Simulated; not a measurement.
Rock-salt SnTe (cubic form, which distorts at low temperature), treated with r²SCAN+rVV10 (plane waves, PAW).

Run with plane-wave cutoff 560 eV, 10×10×10 k mesh, Fermi–Dirac smearing 0.01 eV, scalar-relativistic PAW data made under PBE.

Cell (relaxed at this level):

```cif
data_Sn4Te4
_chemical_formula_sum 'Sn4 Te4'
_space_group_name_H-M_alt 'Fm-3m'
_space_group_IT_number 225
_space_group_name_Hall '-F 4 2 3'
_cell_length_a 6.33065
_cell_length_b 6.33065
_cell_length_c 6.33065
_cell_angle_alpha 90.000
_cell_angle_beta 90.000
_cell_angle_gamma 90.000
loop_
_atom_site_label
_atom_site_type_symbol
_atom_site_symmetry_multiplicity
_atom_site_Wyckoff_symbol
_atom_site_fract_x
_atom_site_fract_y
_atom_site_fract_z
_atom_site_occupancy
Sn1 Sn 4 a 0.00000 0.00000 0.00000 1
Te1 Te 4 b 0.50000 0.50000 0.50000 1
```
(The calculation used a cell of 2 atoms; values per cell refer to that cell.)

### Question
Estimate the bulk modulus B0, band gap and direct gap at Γ that the calculation returns.

### Answer

* **bulk modulus B0**: 46.1 GPa
* **band gap**: 0.05 eV
* **direct gap at Γ**: 5.85 eV

Measured, for comparison: band gap 0.3 eV (4 K, zero-point motion not removed, bulk gap, ARPES or transport; rounded; as tabulated in Ando (2013), arXiv:1304.5693); bulk modulus 37.8 GPa (temperature not stated, not corrected to a static lattice; as tabulated in Toher et al. (2017), arXiv:1611.05714). Computed (rounded) less measured: bulk modulus +22 %.

Note: symmetry holds this phase in the static calculation, where it need not be a minimum.

Spin–orbit coupling is not included; it can close the smallest gap of 0.05 eV.

Static lattice: no zero-point or thermal effects.

Computing time: around 60 core-seconds (rough).
